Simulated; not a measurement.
# BH₃ (triplet): one geometry, many settings at distance B1–H4 = 1.375 Å

Aim: run BH₃ (triplet) at one geometry under a spread of methods and options, and see what each costs and gives.

Computed with an electronic-structure code, Gaussian basis. Level: the settings change from run to run.

18 further runs of the same task are left out: 14 that didn't finish, 4 set aside as unsound or not needed.

## (1) The geometry

The geometry derives from a PBE0/def2-TZVP stationary point (not a proven minimum). One bond is set to the value named and the two fragments are kept rigid.

4 atoms, charge 0, spin multiplicity 3.

Atoms are counted from 1 here; the program's logs count them from 0.

Bond lengths: B1–H2 1.281 Å, B1–H3 1.186 Å, B1–H4 1.375 Å. Angles: H2–B1–H3 117.7°, H2–B1–H4 49.8°, H3–B1–H4 117.7°.

## (2) NEVPT4(SD)(6,6)/cc-pVDZ

File in.yaml:

```yaml
crystal:
  periodic: [false, false, false]
  atoms:
    - {symbol: B, position_ang: [-0.117167, 0.002894, 0.094835]}
    - {symbol: H, position_ang: [0.309143, 0.541972, -0.986104]}
    - {symbol: H, position_ang: [0.607212, 0.002838, 1.034405]}
    - {symbol: H, position_ang: [0.340362, -0.575845, -1.065490]}
basis:
  gaussian: {orbitals: cc-pVDZ}
magnetization: {spin_polarized: false, initial_magnetization: 2}
correlation: {method: fic_nevpt4_sd, electrons: all, active_space: {window: {electrons: 6, orbitals: 6}}}
scf: {lower_state_search: light}
```

The run is started by

```console
dft run in.yaml --threads 1 --pin off --events-out ev --progress --plain --max-ram 2393MiB
```

Output:

```text
Functional definition: HF
  name "HF"
  cite "Fock, Z. Phys. 61, 126 (1930) doi:10.1007/BF01340294"
  parent pbe
  exchange = exact_x
  correlation = 0
262 factors; integrals over basis functions are off by at most 1.3e-3 eV
mean field evaluation 1: about -713.5903 eV, gradient 1.0e1 eV
mean field evaluation 2: about -713.5909 eV, gradient 1.0e1 eV
mean field evaluation 4: about -714.4696 eV, gradient 5.0e-1 eV
mean field evaluation 8: about -714.4723 eV, gradient 1.3e-4 eV
mean field -714.47225320 eV, -26.2563710185 hartree, gradient 1.5e-6 eV, S^2 2.000000; 0 other end points of the search recorded, 0 dependent functions left out
reference -714.47225320 eV, -26.2563710185 hartree; 5, 3 occupied and 24, 26 virtual orbitals, 262 factors
state -715.25394034 eV, -26.2850974909 hartree
state -715.25394034 eV, -26.2850974909 hartree; corrected -717.48540843 eV, -26.3671024309 hartree
state -715.24727018 eV, -26.2848523673 hartree
state -715.24727018 eV, -26.2848523673 hartree; corrected -717.49383468 eV, -26.3674120896 hartree
state -715.24727018 eV, -26.2848523673 hartree; corrected -717.49383468 eV, -26.3674120896 hartree
the orbitals are reached from a further start. From the first start the search ends at -715.25393654 eV, -26.2850973513 hartree
WARN: the results are in doubt because another end's mean lies 0.007 eV lower, and its corrected mean 0.008 eV higher
Total energy: -717.49383468 eV, -26.3674120896 hartree
In doubt: another end's mean lies 0.007 eV lower, and its corrected mean 0.008 eV higher
```

It took 0.9 s on 1 thread of Arm Neoverse V2, shared host.

From the report: 400 determinants; active occupations 2.00, 1.97, 1.00, 1.00, 0.02, 0.01. The program marks this result as in doubt; its last lines say why.

## (3) CASCI(4,6)/cc-pVDZ

in.yaml, as its differences from that of step 2:

```diff
@@ -8,5 +8,4 @@
 basis:
-  gaussian: {orbitals: cc-pVDZ}
+  gaussian: {orbitals: cc-pVDZ, point_charges: [{charge: 0.50, position_ang: [4.469, 0.314, 0.631]}]}
 magnetization: {spin_polarized: false, initial_magnetization: 2}
-correlation: {method: fic_nevpt4_sd, electrons: all, active_space: {window: {electrons: 6, orbitals: 6}}}
-scf: {lower_state_search: light}
+correlation: {active_space: {window: {electrons: 4, orbitals: 6}, fixed_orbitals: true}}
```

Same command.

Output:

```text
Functional definition: HF
  name "HF"
  cite "Fock, Z. Phys. 61, 126 (1930) doi:10.1007/BF01340294"
  parent pbe
  exchange = exact_x
  correlation = 0
262 factors; integrals over basis functions are off by at most 1.3e-3 eV
mean field evaluation 1: about -713.5713 eV, gradient 1.0e1 eV
mean field evaluation 2: about -713.5720 eV, gradient 1.0e1 eV
mean field evaluation 4: about -714.4642 eV, gradient 5.0e-1 eV
mean field evaluation 8: about -714.4668 eV, gradient 1.3e-4 eV
mean field -714.46675134 eV, -26.2561688288 hartree, gradient 1.5e-6 eV, S^2 2.000000; 0 other end points of the search recorded, 0 dependent functions left out
reference -714.46675134 eV, -26.2561688288 hartree; 5, 3 occupied and 24, 26 virtual orbitals, 262 factors
state -714.56614287 eV, -26.2598214003 hartree
Total energy: -714.56614287 eV, -26.2598214003 hartree
```

Wall time 0.09 s (1 thread of Arm Neoverse V2, shared host).

From the report: 225 determinants; active occupations 2.00, 1.00, 1.00, 0.00, 0.00, 0.00.

## (4) CASSCF(2,4)/6-31G

File in.yaml:

```yaml
crystal:
  periodic: [false, false, false]
  atoms:
    - {symbol: B, position_ang: [-0.117167, 0.002894, 0.094835]}
    - {symbol: H, position_ang: [0.309143, 0.541972, -0.986104]}
    - {symbol: H, position_ang: [0.607212, 0.002838, 1.034405]}
    - {symbol: H, position_ang: [0.340362, -0.575845, -1.065490]}
basis:
  gaussian: {orbitals: 6-31G}
magnetization: {spin_polarized: false, initial_magnetization: 2}
correlation: {active_space: {window: {electrons: 2, orbitals: 4}, states: [{multiplicity: 3, weights: [1, 1, 1]}], root: 0}}
accuracy: high
```

The command is unchanged.

Output:

```text
Functional definition: HF
  name "HF"
  cite "Fock, Z. Phys. 61, 126 (1930) doi:10.1007/BF01340294"
  parent pbe
  exchange = exact_x
  correlation = 0
353 factors; integrals over basis functions are off by at most 9.5e-9 eV
mean field evaluation 1: about -712.9290 eV, gradient 9.9e0 eV
mean field evaluation 2: about -712.9292 eV, gradient 9.9e0 eV
mean field evaluation 4: about -713.7576 eV, gradient 4.1e-1 eV
mean field evaluation 8: about -713.7589 eV, gradient 3.0e-4 eV
mean field -713.75894518 eV, -26.2301574320 hartree, gradient 1.5e-8 eV, S^2 2.000000; 0 other end points of the search recorded, 0 dependent functions left out
reference -713.75894518 eV, -26.2301574320 hartree; 5, 3 occupied and 10, 12 virtual orbitals, 353 factors
state -713.64381925 eV, -26.2259266321 hartree
state -707.26296459 eV, -25.9914345487 hartree
state -706.28117010 eV, -25.9553542668 hartree
Total energy: -713.64381925 eV, -26.2259266321 hartree
```

It took 0.12 s on 1 thread of Arm Neoverse V2, shared host.

From the report: 16 determinants; active occupations (of the averaged states) 0.77, 0.56, 0.56, 0.11.

## (5) CCSDT(Q)/B on ROHF/def2-SVPD

in.yaml, as its differences from that of step 4:

```diff
@@ -8,5 +8,5 @@
 basis:
-  gaussian: {orbitals: 6-31G}
+  gaussian: {orbitals: def2-SVPD}
 magnetization: {spin_polarized: false, initial_magnetization: 2}
-correlation: {active_space: {window: {electrons: 2, orbitals: 4}, states: [{multiplicity: 3, weights: [1, 1, 1]}], root: 0}}
-accuracy: high
+correlation: {method: ccsdt_q_b, electrons: outside_noble_gas}
+output: {forces: true}
```

The command is unchanged.

Output (excerpt; [...] marks lines left out):

```text
Functional definition: HF
  name "HF"
  cite "Fock, Z. Phys. 61, 126 (1930) doi:10.1007/BF01340294"
  parent pbe
[...]
738 factors; integrals over basis functions are off by at most 2.3e-7 eV
[...]
mean field -713.93597865 eV, -26.2366632922 hartree, gradient 2.6e-6 eV, S^2 2.000000; 0 other end points of the search recorded, 0 dependent functions left out
[...]
1 core orbitals not correlated: weight in the atoms' cores, before any rotation towards them, 1.000 or more for the frozen orbitals, at most 0.000 for the correlated occupied ones
reference -713.93597865 eV, -26.2366632922 hartree; 4, 2 occupied and 39, 41 virtual orbitals, 738 factors
second order -2.44045817 eV of doubles, -0.04801249 eV of singles
cycle   1  -2.92486600 eV  change   -4.4e-1 eV  update   5.0e-2
[...]
cycle  15  -3.15989986 eV  change    1.4e-7 eV  update   1.5e-7
perturbative correction -0.00138391 eV, -0.0000508577 hartree
[...]
Total energy: -717.09726242 eV, -26.3528383278 hartree
Atom 0 at    -0.117167     0.002894     0.094835 Å, force    -0.000743    -0.426986    -0.887981 eV/Å
Atom 1 at     0.309143     0.541972    -0.986104 Å, force     0.051402    -0.048437    -0.178637 eV/Å
Atom 2 at     0.607212     0.002838     1.034405 Å, force     0.223556    -0.039258     0.227876 eV/Å
Atom 3 at     0.340362    -0.575845    -1.065490 Å, force    -0.274214     0.514680     0.838742 eV/Å
Dipole moment:     0.156987     0.003448    -0.250918 e Å
```

Run time: 66 s. Hardware: 1 thread of Arm Neoverse V2, shared host; peak memory 1.2 GiB.

From the report: correlation -3.1613 eV; T1 0.016; largest double amplitude 0.03.

## (6) All runs side by side

 † marks a result that the program doubts.

```csv
level,correlated,functions,energy (eV),time
"NEVPT4(SD)(6,6)/cc-pVDZ †",all,29,-717.4938,0.9 s
"CASCI(4,6)/cc-pVDZ (beside a point charge)",,29,-714.5661,0.09 s
"CASSCF(2,4)/6-31G (lowest root of an average)",,15,-713.6438,0.12 s
CCSDT(Q)/B on ROHF/def2-SVPD,outside noble gas,44,-717.0973,66 s
```

## (7) Results

| quantity | value |
| --- | --- |
| runs | 4 |
| quickest | CASCI(4,6)/cc-pVDZ (beside a point charge), 0.09 s |
| slowest | CCSDT(Q)/B on ROHF/def2-SVPD, 66 s |

In words: Total energies in different bases, with other cores or another treatment of relativity can't be set against each other. CCSDT(Q)/B on ROHF/def2-SVPD took 728 times as long as CASCI(4,6)/cc-pVDZ (beside a point charge); the jobs differ in more than the method.
